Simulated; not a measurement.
**r2SCAN/3-21G run of C2 (SMILES [C]#[C])**

Aim: the energy change on altering one bond length of C2 at r2SCAN/3-21G, from 2 runs. 

The calculation is run with an electronic-structure code.

**Experimental background.**

Q: What is the electron affinity?
A: Photoelectron imaging of mass-selected C$_2^-$ at 355 nm gives an adiabatic value of $3.2727 \pm 0.0004$ eV, from a fitted band origin [1]. Zero-point energy raises it by roughly 0.005 eV over the difference between the potential minima, well beyond the error bar.

Q: How far above the ground state is the first excited state?
A: The $a\,^3\Pi_u$ term energy $T_e$ is $718.318 \pm 0.001$ cm$^{-1}$, quoted from flame-emission work and used to calibrate the electron affinity [1].

Q: What is the vibrational frequency?
A: The harmonic constant $\omega_e$ of the ground state, quoted from earlier work, is $1854.5 \pm 0.8$ cm$^{-1}$ [1].

Q: How strong is the bond?
A: A measured dissociation energy of 602 kJ/mol is quoted [1]. Counted from the lowest vibrational level, a dissociation energy is about 11 kJ/mol smaller than the well depth.

Q: Where does C$_2$ absorb in the ultraviolet?
A: In neon ice at 6.5 K, the 0–0 transition from the ground state to the $D\,^1\Sigma_u^+$ state (Mulliken system) appears at 232.2 nm [3]. In solid argon, a band assigned to C$_2$ from earlier literature lies at 238.5 nm [2]. The different hosts probably account for the gap.

Sources

[1] "The dicarbon bonding puzzle viewed with photoelectron imaging" (2019, doi:10.1038/s41467-019-13039-y)
[2] "Laboratory experiments on the low temperature formation of carbonaceous grains in the ISM" (2017, arXiv:1710.08445)
[3] "Separate silicate and carbonaceous solids formed from mixed atomic and molecular species diffusing in neon ice" (2020, arXiv:2002.10728)

The runs below aren't set against these values.

**1. Starting point**

C2 has 2 atoms, charge 0, and is taken as a singlet. SMILES: `[C]#[C]`. Geometry: relaxed at PBE0-D4/def2-TZVP.

Bond lengths: C1–C2 1.246 Å.

**2. A single-point energy at r2SCAN/3-21G**

Contents of job.yaml:

```yaml
crystal:
  periodic: [false, false, false]
  atoms:
    - {symbol: C, position_ang: [0.000000, -0.000000, -0.042700]}
    - {symbol: C, position_ang: [-0.000000, 0.000000, 1.203460]}
basis:
  gaussian:
    orbitals: 3-21G.json
total_charge: 0
hamiltonian:
  xc: r2scan
accuracy: high
```

The basis set 3-21G is read from a file made from the Basis Set Exchange's data (not shown).

Run with:

```console
dft run job.yaml --threads 1 --pin off --max-ram 3480MiB --events-out events.jsonl --progress --plain --runs-dir runs
```

Standard output:

```text
Warning: RAYON_NUM_THREADS=1 ignored (pool sized by the plan → 1); use --threads N
Functional definition: r2SCAN
  name "r2SCAN"
  parameter k0 = 0.174
  parameter k1 = 0.065
  parameter a1 = 4.9479
  exchange = r2scan_x(k0 = k0, k1 = k1, a1 = a1)
  correlation = r2scan_c
389 factors; integrals over basis functions are off by at most 4.4e-9 eV
mean field evaluation 1: about -2051.7285 eV, gradient 1.3e1 eV
mean field evaluation 2: about -2052.0284 eV, gradient 8.3e0 eV
mean field evaluation 4: about -2052.2299 eV, gradient 6.1e-2 eV
mean field evaluation 8: about -2052.2303 eV, gradient 1.1e-3 eV
mean field evaluation 16: about -2052.2303 eV, gradient 1.3e-8 eV
mean field -2052.23028859 eV, -75.4180720541 hartree, gradient 5.2e-9 eV, S^2 0.000000; 0 other end points of the search recorded, 0 dependent functions left out
reference -2052.23028882 eV, -75.4180720624 hartree; 6, 6 occupied and 12, 12 virtual orbitals, 389 factors
Total energy: -2052.23028882 eV, -75.4180720624 hartree
```

Run time: 1.1 s. Hardware: 1 thread of Arm Neoverse V1, shared host.

**3. The distorted shape**

Contents of in.yaml:

```yaml
crystal:
  periodic: [false, false, false]
  atoms:
    - {symbol: C, position_ang: [0.000000, -0.000000, -0.354240]}
    - {symbol: C, position_ang: [-0.000000, 0.000000, 1.203460]}
basis:
  gaussian:
    orbitals: 3-21G.json
hamiltonian:
  xc: r2scan
accuracy: high
```

The basis set 3-21G is read from a file made from the Basis Set Exchange's data (not shown).

Run with:

```console
dft run in.yaml --threads 1 --pin off --max-ram 3480MiB --events-out events.jsonl --progress --plain --runs-dir runs
```

Standard output, cut to the lines that bear on the results:

```text
Warning: RAYON_NUM_THREADS=1 ignored (pool sized by the plan → 1); use --threads N
[... 7 set-up lines as earlier in the session ...]
392 factors; integrals over basis functions are off by at most 3.6e-9 eV
mean field evaluation 1: about -2050.2960 eV, gradient 6.6e0 eV
mean field evaluation 2: about -2049.9491 eV, gradient 1.0e1 eV
mean field evaluation 4: about -2050.2663 eV, gradient 6.3e0 eV
mean field evaluation 8: about -2050.2994 eV, gradient 5.5e0 eV
mean field evaluation 16: about -2050.5595 eV, gradient 1.4e-4 eV
mean field evaluation 32: about -2050.0405 eV, gradient 9.0e0 eV
mean field evaluation 64: about -2050.4624 eV, gradient 6.7e-1 eV
mean field -2050.55949464 eV, -75.3566715090 hartree, gradient 7.8e-8 eV, S^2 0.000000; 9 other end points of the search recorded, 0 dependent functions left out
reference -2050.55949488 eV, -75.3566715178 hartree; 6, 6 occupied and 12, 12 virtual orbitals, 392 factors
Total energy: -2050.55949488 eV, -75.3566715178 hartree
```

Run time: 3.3 s. Hardware: 1 thread of Arm Neoverse V1, shared host.

**4. What came out**

At r2SCAN/3-21G:

| quantity | value |
| --- | --- |
| first shape: total energy | -75.41807 Eh |
| distorted shape: total energy | -75.35667 Eh |
| energy change with the C1–C2 bond stretched from 1.246 to 1.558 Å | 1.671 eV |

What this shows: With the C1–C2 bond stretched from 1.246 to 1.558 Å the energy rises by 1.67 eV (161 kJ/mol). The first shape isn't relaxed at this level, so the change isn't measured from a minimum.
